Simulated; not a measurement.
# SiCN (quartet): trial inputs and their diagnosis at distance N2–Si3 = 3.669 Å

2 inputs are run for SiCN (quartet) as typed; the log has to tell whether the result can be used and what must change.

Method: the settings change from run to run; program: unnamed code, Gaussian basis.

25 further runs of the same task are left out: 5 for a known fault of the program, 2 for a mislabelled method, 11 that didn't finish, 7 set aside as unsound or not needed.

## Step 1: The system

The geometry derives from a PBE0/def2-TZVP stationary point (not a proven minimum). One bond is set to the value named and the two fragments are kept rigid.

3 atoms, charge 0, spin multiplicity 4.

Atoms are counted from 1 here; the program's logs count them from 0.

Bond lengths: C1–N2 1.181 Å.

As a file:

```xyz
3
CNSi
C     0.00000    0.00000   -2.01040
N     0.00000    0.00000   -0.82930
Si    0.00000    0.00000    2.83970
```

## Step 2: Attempt 1

The input, in.yaml:

```yaml
crystal:
  periodic: [false, false, false]
  atoms:
    - {symbol: C, position_ang: [0.000000, 0.000000, -2.010400]}
    - {symbol: N, position_ang: [0.000000, 0.000000, -0.829300]}
    - {symbol: Si, position_ang: [0.000000, 0.000000, 2.839700]}
basis:
  gaussian: {orbitals: def2-SVP}
magnetization: {spin_polarized: true, initial_magnetization: 11}
hamiltonian: {xc: {name: B3LYP}}
correlation: {method: ccsd, electrons: outside_noble_gas}
```

Command:

```console
$ dft run in.yaml --threads 1 --pin off --events-out ev --progress --plain --max-ram 2393MiB
```

Output (excerpt; [...] marks lines left out):

```text
Functional definition: B3LYP
  name "B3LYP"
  cite "Stephens, Devlin, Chabalowski & Frisch, J. Phys. Chem. 98, 11623 (1994) doi:10.1021/j100096a001"
  cite "Becke, Phys. Rev. A 38, 3098 (1988) doi:10.1103/PhysRevA.38.3098"
  cite "Lee, Yang & Parr, Phys. Rev. B 37, 785 (1988) doi:10.1103/PhysRevB.37.785"
  cite "Vosko, Wilk & Nusair, Can. J. Phys. 58, 1200 (1980) doi:10.1139/p80-159"
[...]
456 factors; integrals over basis functions are off by at most 9.9e-4 eV
[...]
a density is far from that of the atoms, so the factors are made again for it
487 factors; integrals over basis functions are off by at most 5.2e-4 eV
[...]
mean field -10361.41455159 eV, -380.7749615520 hartree, gradient 3.1e-6 eV, S^2 35.750869; 2 other end points of the search recorded, 0 dependent functions left out
7 core orbitals not correlated: weight in the atoms' cores, before any rotation towards them, 1.000 or more for the frozen orbitals, at most 0.000 for the correlated occupied ones
reference -10339.34080107 eV, -379.9637661823 hartree; 12, 1 occupied and 27, 38 virtual orbitals, 487 factors
second order -3.19946868 eV of doubles, -0.08855601 eV of singles
cycle   1  -3.75311926 eV  change   -5.4e-1 eV  update   5.2e-2
[...]
cycle  10  -3.93664602 eV  change    4.4e-6 eV  update   3.6e-6
WARN: these amplitudes may be one of several solutions (largest doubles amplitude 0.05, level shift 0.93 eV)
Total energy: -10343.27744709 eV, -380.1084352554 hartree
```

Run time: 1.6 s. Hardware: 1 thread of Intel Xeon 6975P-C, shared host.

What is wrong: The run converged, which proves nothing about the input. Far too many unpaired electrons are asked for. Its energy belongs to the state of multiplicity 12, not to the quartet that was meant. Fix: set initial_magnetization to that of the wanted state.

## Step 3: Attempt 2

The input, in.yaml:

```yaml
crystal:
  periodic: [false, false, false]
  atoms:
    - {symbol: C, position_ang: [0.050000, 0.300000, -0.829300]}
    - {symbol: N, position_ang: [0.000000, 0.000000, -0.829300]}
    - {symbol: Si, position_ang: [0.000000, 0.000000, 2.839700]}
basis:
  gaussian: {orbitals: 6-31G}
magnetization: {spin_polarized: false, initial_magnetization: 3}
correlation: {method: fic_nevpt4_sd, electrons: outside_noble_gas, active_space: {window: {electrons: 5, orbitals: 7}, states: [{multiplicity: 4, weights: [0.5, 0.5, 1, 0.5]}, {multiplicity: 6, weights: [1]}], root: 3}}
```

Same command.

Output (excerpt; [...] marks lines left out):

```text
Functional definition: HF
  name "HF"
  cite "Fock, Z. Phys. 61, 126 (1930) doi:10.1007/BF01340294"
  parent pbe
[...]
646 factors; integrals over basis functions are off by at most 6.5e-8 eV
[...]
a density is far from that of the atoms, so the factors are made again for it
672 factors; integrals over basis functions are off by at most 4.3e-8 eV
[...]
mean field -9878.30419312 eV, -363.0209833421 hartree, gradient 2.2e-6 eV, S^2 3.750000; 1 other end points of the search recorded, 0 dependent functions left out
reference -9878.30419312 eV, -363.0209833421 hartree; 15, 12 occupied and 16, 19 virtual orbitals, 672 factors
state -9878.39625128 eV, -363.0243664171 hartree
state -9874.53822540 eV, -362.8825865811 hartree
state -9874.52889006 eV, -362.8822435137 hartree
state -9874.25350956 eV, -362.8721234669 hartree
state -9878.39625128 eV, -363.0243664171 hartree; corrected -9880.77762163 eV, -363.1118801634 hartree
state -9874.53822540 eV, -362.8825865811 hartree; corrected -9876.92513672 eV, -362.9703039540 hartree
state -9874.52889006 eV, -362.8822435137 hartree; corrected -9876.93983744 eV, -362.9708441955 hartree
state -9874.25350956 eV, -362.8721234669 hartree; corrected -9876.63047240 eV, -362.9594752402 hartree
state -9871.65424927 eV, -362.7766024130 hartree
state -9871.65424927 eV, -362.7766024130 hartree; corrected -9873.93551369 eV, -362.8604373342 hartree
Total energy: -9876.63047240 eV, -362.9594752402 hartree
```

Wall time 4 s (1 thread of Intel Xeon 6975P-C, shared host).

**Diagnosis.** The run converged, which proves nothing about the input. One atom lies on top of another. The shortest distance is 0.30 Å, against 1.18 Å in the geometry of step 1. Its energy belongs to another geometry. Cure: restore its position.

## Step 4: How the runs ended

| attempt | level | ended | cause | time |
| --- | --- | --- | --- | --- |
| 1 | CCSD/def2-SVP | converged | far too many unpaired electrons are asked for | 1.6 s |
| 2 | NEVPT4(SD)(5,7)/6-31G | converged | one atom lies on top of another | 4 s |

2 converged. The input that converges on a wrong geometry or spin is the dangerous one: no error points at it, so geometry and ⟨S²⟩ have to be checked.
